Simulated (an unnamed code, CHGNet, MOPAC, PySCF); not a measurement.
# Ladder of methods for the lattice constant a of zinc-blende InAs

Reference value: 6.047 Å (measured, static lattice: zero-point anharmonic expansion removed; as tabulated in Mejia-Rodriguez and Trickey (2018), arXiv:1807.09216).

```
level (code)                              value (Å)
---------------------------------------  ----------
PM6 semi-empirical Hartree-Fock (MOPAC)       5.976
CHGNet-r²SCAN                                 6.111
LDA (unnamed code)                                  6.026
PBE (unnamed code)                                  6.186
RPBE (unnamed code)                            (withheld)
PBE-D3(BJ) (unnamed code)                           6.111
PBEsol-D3(BJ) (unnamed code)                        6.025
rVV10 (unnamed code)                                6.216
r²SCAN-D4 (unnamed code)                       (withheld)
B3LYP (VWN-RPA form) (unnamed code)                 6.207
Hartree–Fock (unnamed code)                    (withheld)
MP2 (PySCF)                              (withheld)
```

**Question.** Complete the blanks.

**Answer.** 
- RPBE (unnamed code), value (Å): 6.255
- r²SCAN-D4 (unnamed code), value (Å): 6.088
- Hartree–Fock (unnamed code), value (Å): 6.175
- MP2 (PySCF), value (Å): 6.154 ± 0.02

Errors against the reference: PM6 semi-empirical Hartree-Fock (MOPAC) -1.17 %, CHGNet-r²SCAN +1.06 %, LDA -0.35 %, PBE +2.30 %, RPBE +3.44 %, PBE-D3(BJ) +1.06 %, PBEsol-D3(BJ) -0.36 %, rVV10 +2.79 %, r²SCAN-D4 +0.68 %, B3LYP (VWN-RPA form) +2.65 %, Hartree–Fock +2.12 %, MP2 +1.77 %.

Once the reference is moved by up to 0.10 % (a margin picked here for doubts on the reference and the settings) and values within 0.10 % count as equal, the nearest can be LDA (-0.35 %) or PBEsol-D3(BJ) (-0.36 %). Of all the levels, RPBE (+3.44 %) misses by most. Within 0.5 %: LDA, PBEsol-D3(BJ).

A ± on a computed value is a rough bar: the spread of its extrapolation, a floor set from checks against published values, or a statistical error. MP2's bar leaves out pseudopotential, frozen-core and fitting errors (about 0.01 Å with In). PM6 semi-empirical Hartree-Fock (MOPAC): the method was fitted mainly to molecules. PM6 semi-empirical Hartree-Fock (MOPAC): the run uses a supercell at the zone centre in place of a k mesh. RPBE: the cell's volume is over a tenth larger than the measured one, which is the level's own overestimate in the same zinc-blende structure. Cutoffs and k meshes differ between the levels. The unnamed code's density-functional and Hartree–Fock values are scalar-relativistic unless marked +SOC, with PAW data made under PBE.

Machine-learned potentials (CHGNet-r²SCAN) are trained on DFT data: a solid inside that data is no test of them.

Differences are worked out from the printed values.
